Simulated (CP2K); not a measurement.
# PBE/TZV2P-MOLOPT-PBE-GTH (core potential) run of HCN (hydrogen cyanide)

What is the vertical singlet–triplet gap of HCN (hydrogen cyanide) at PBE/TZV2P-MOLOPT-PBE-GTH (core potential)? 

The results are computed with CP2K 2026.2.

4 further runs of the same task are left out: 2 that didn't finish, 2 set aside as unsound or not needed.

**The experiment to reproduce.**

From NIST CCCBDB, for the gas: dipole moment 2.98 D.

How close the calculation comes is told below.

### 1 Starting point

HCN: 3 atoms, total charge 0, spin state singlet. SMILES: `C#N`. The coordinates come from a PBE0-D4/def2-TZVP relaxation.

Bond lengths: C1–N2 1.146 Å, C1–H3 1.069 Å. Angles: N2–C1–H3 180.0°.

### 2 The energy at PBE/TZV2P-MOLOPT-PBE-GTH (core potential)

The input, molecule.inp:

```
&global
   project molecule
   run_type ENERGY
   print_level MEDIUM
&end global

&force_eval
   method Quickstep
   &dft
      basis_set_file_name BASIS_MOLOPT_UZH
      potential_file_name POTENTIAL_UZH
      &qs
         method GPW
         eps_default 1.0E-10
      &end qs
      &mgrid
         cutoff 400
         rel_cutoff 50
         ngrids 4
      &end mgrid
      &poisson
         periodic NONE
         poisson_solver MULTIPOLE
      &end poisson
      &scf
         scf_guess ATOMIC
         eps_scf 1.0E-06
         max_scf 50
         &ot
            minimizer CG
            preconditioner FULL_SINGLE_INVERSE
         &end ot
         &outer_scf
            eps_scf 1.0E-06
            max_scf 8
         &end outer_scf
      &end scf
      &xc
         &xc_functional PBE
         &end xc_functional
      &end xc
      &print
         &moments
            periodic F
            reference COM
            max_moment 1
         &end moments
         &mo_cubes
            nlumo 3
            nhomo -1
            write_cube F
         &end mo_cubes
         &hirshfeld OFF
         &end hirshfeld
      &end print
   &end dft
   &subsys
      &cell
         abc 7.5 9.1 7.5
         periodic NONE
      &end cell
      &coord
         C     -0.005600    -0.024400    -0.005600
         N      0.252000     1.061000     0.255200
         H     -0.246400    -1.036600    -0.249500
      &end coord
      &topology
         &center_coordinates
         &end center_coordinates
      &end topology
      &kind C
         basis_set TZV2P-MOLOPT-PBE-GTH-q4
         potential GTH-PBE-q4
      &end kind
      &kind N
         basis_set TZV2P-MOLOPT-PBE-GTH-q5
         potential GTH-PBE-q5
      &end kind
      &kind H
         basis_set TZV2P-MOLOPT-PBE-GTH-q1
         potential GTH-PBE-q1
      &end kind
   &end subsys
&end force_eval
```

Launch:

```console
$ OMP_NUM_THREADS=1 cp2k.psmp -i molecule.inp > molecule.out 2>&1
```

The program printed:

```text
CP2K| version string:                                       CP2K version 2026.2
[...]
 GLOBAL| Method name                                                        CP2K
[...]
 GLOBAL| Run type                                                         ENERGY
[...]
 DFT| Spin restricted Kohn-Sham (RKS) calculation                            RKS
 DFT| Multiplicity                                                             1
[...]
 DFT| Charge                                                                   0
[...]
 FUNCTIONAL| PBE:
 QS| Method:                                                                 GPW
[...]
 QS| Density cutoff [a.u.]:                                                200.0
[...]
 QS| Relative density cutoff [a.u.]:                                        25.0
[...]
                             - Atoms:                                          3
[...]
                             - Spherical basis functions:                     72
[...]
 Number of electrons:                                                         10
[...]
     1 OT CG       0.80E-01    0.6     0.23757151       -15.2205981537 -1.52E+01
[...]
    22 OT CG       0.89E-01    0.6     0.00000083       -16.1848780403 -1.89E-11
  *** SCF run converged in    22 steps ***
[...]
  Overlap energy of the core charge distribution:               0.00000940508544
  Self energy of the core charge distribution:                -39.58553129857498
  Core Hamiltonian energy:                                     11.74728069406181
  Hartree energy:                                              16.15630993516529
  Exchange-correlation energy:                                 -4.50294677604157
  Total energy:                                               -16.18487804030401
[...]
                     Mulliken Population Analysis
 #  Atom  Element  Kind  Atomic population                           Net charge
       1     C        1          3.624466                              0.375534
       2     N        2          5.451815                             -0.451815
       3     H        3          0.923719                              0.076281
 # Total charge                             10.000000                  0.000000
[...]
  Dipole moment [Debye]
    X= -0.6713355E+00 Y= -0.2799241E+01 Z= -0.6798198E+00  Total=      2.9578025
[...]
 HOMO - LUMO gap [eV] :    8.150801
 ENERGY| Total FORCE_EVAL ( QS ) energy [hartree]            -16.184878040304014
[...]
```

Run time: 23 s. Hardware: 1 thread of Intel Xeon 6975P-C (Granite Rapids), shared host; peak memory 0.56 GiB.

### 3 The triplet, same level

The input, calc.inp:

```
&GLOBAL
  PROJECT_NAME calc
  RUN_TYPE ENERGY
  PRINT_LEVEL MEDIUM
&END

&FORCE_EVAL
  METHOD QUICKSTEP
  &DFT
    BASIS_SET_FILE_NAME BASIS_MOLOPT_UZH
    POTENTIAL_FILE_NAME POTENTIAL_UZH
    CHARGE 0
    MULTIPLICITY 3
    UKS T
    &QS
      METHOD GPW
      EPS_DEFAULT 1.0E-10
    &END
    &MGRID
      CUTOFF 400
      REL_CUTOFF 50
      NGRIDS 4
    &END
    # isolated system
    &POISSON
      PERIODIC NONE
      POISSON_SOLVER MULTIPOLE
    &END
    &SCF
      SCF_GUESS ATOMIC
      EPS_SCF 1.0E-06
      MAX_SCF 40
      &OT ON
        MINIMIZER CG
        PRECONDITIONER FULL_SINGLE_INVERSE
      &END
      &OUTER_SCF
        EPS_SCF 1.0E-06
        MAX_SCF 8
      &END
    &END
    # exchange and correlation
    &XC
      &XC_FUNCTIONAL PBE
      &END
    &END
    # extra output
    &PRINT
      &MOMENTS
        PERIODIC F
        REFERENCE COM
        MAX_MOMENT 1
      &END
      &MO_CUBES
        NLUMO 3
        NHOMO -1
        WRITE_CUBE F
      &END
      &HIRSHFELD OFF
      &END
    &END
  &END
  &SUBSYS
    &CELL
      ABC [angstrom] 7.5 9.1 7.5
      PERIODIC NONE
    &END
    &COORD
      UNIT bohr
      C     -0.0105825    -0.0461093    -0.0105825
      N      0.4762110     2.0049994     0.4822581
      H     -0.4656285    -1.9588901    -0.4714867
    &END
    &TOPOLOGY
      &CENTER_COORDINATES
      &END
    &END
    &KIND C
      BASIS_SET TZV2P-MOLOPT-PBE-GTH-q4
      POTENTIAL GTH-PBE-q4
    &END
    &KIND N
      BASIS_SET TZV2P-MOLOPT-PBE-GTH-q5
      POTENTIAL GTH-PBE-q5
    &END
    &KIND H
      BASIS_SET TZV2P-MOLOPT-PBE-GTH-q1
      POTENTIAL GTH-PBE-q1
    &END
  &END
&END
```

Launch:

```console
$ OMP_NUM_THREADS=1 cp2k.psmp -i calc.inp -o calc.out
```

The program printed:

```text
CP2K| version string:                                       CP2K version 2026.2
[...]
 GLOBAL| Method name                                                        CP2K
[...]
 GLOBAL| Run type                                                         ENERGY
[...]
 DFT| Spin unrestricted (spin-polarized) Kohn-Sham calculation               UKS
 DFT| Multiplicity                                                             3
[...]
 DFT| Charge                                                                   0
[...]
 FUNCTIONAL| PBE:
 QS| Method:                                                                 GPW
[...]
 QS| Density cutoff [a.u.]:                                                200.0
[...]
 QS| Relative density cutoff [a.u.]:                                        25.0
[...]
                             - Atoms:                                          3
[...]
                             - Spherical basis functions:                     72
[...]
 Number of electrons:                                                          6
[...]
     1 OT CG       0.80E-01    1.0     0.11474061       -14.6333362528 -1.46E+01
[...]
     4 OT CG       0.12E+00    1.0     0.00000090       -15.9426384225 -8.25E-11
  *** SCF run converged in     4 steps ***
[...]
  Overlap energy of the core charge distribution:               0.00000940508822
  Self energy of the core charge distribution:                -39.58553129857498
  Core Hamiltonian energy:                                     12.13332216474176
  Hartree energy:                                              16.07062432737034
  Exchange-correlation energy:                                 -4.56106302109183
  Total energy:                                               -15.94263842246650
[...]
                     Mulliken Population Analysis
 #  Atom  Element  Kind  Atomic population (alpha,beta) Net charge  Spin moment
       1     C        1         2.366791     1.277148     0.356061     1.089643
       2     N        2         3.175811     2.238569    -0.414380     0.937242
       3     H        3         0.457398     0.484283     0.058319    -0.026885
 # Total charge and spin        6.000000     4.000000    -0.000000     2.000000
[...]
  Dipole moment [Debye]
    X= -0.4839465E+00 Y= -0.2024711E+01 Z= -0.4911522E+00  Total=      2.1388991
[...]
 HOMO - LUMO gap [eV] :    1.466551
 ENERGY| Total FORCE_EVAL ( QS ) energy [hartree]            -15.942638422466503
[...]
```

Run time: 74 s. Hardware: 1 thread of Intel Xeon 6975P-C (Granite Rapids), shared host; peak memory 0.68 GiB.

### 4 Summary of results

At PBE/TZV2P-MOLOPT-PBE-GTH (core potential):

| quantity | value |
| --- | --- |
| singlet: total energy | -16.18488 Eh |
| singlet: dipole moment | 2.96 D |
| singlet: HOMO energy | -9.03 eV |
| singlet: LUMO energy | -0.88 eV |
| singlet: HOMO–LUMO gap | 8.15 eV |
| triplet: total energy | -15.94264 Eh |
| triplet: dipole moment | 2.14 D |
| triplet: HOMO energy (highest over α and β) | -2.65 eV |
| triplet: ⟨S²⟩ | 2.006 |
| vertical energy of the triplet above the singlet | 6.592 eV |

At this shape the triplet lies 6.59 eV (152 kcal/mol) above the singlet. At PBE/TZV2P-MOLOPT-PBE-GTH: Experiment gives 2.98 D for the dipole moment (NIST CCCBDB), so the computed value is 0.02 D (0.7 %) too low.
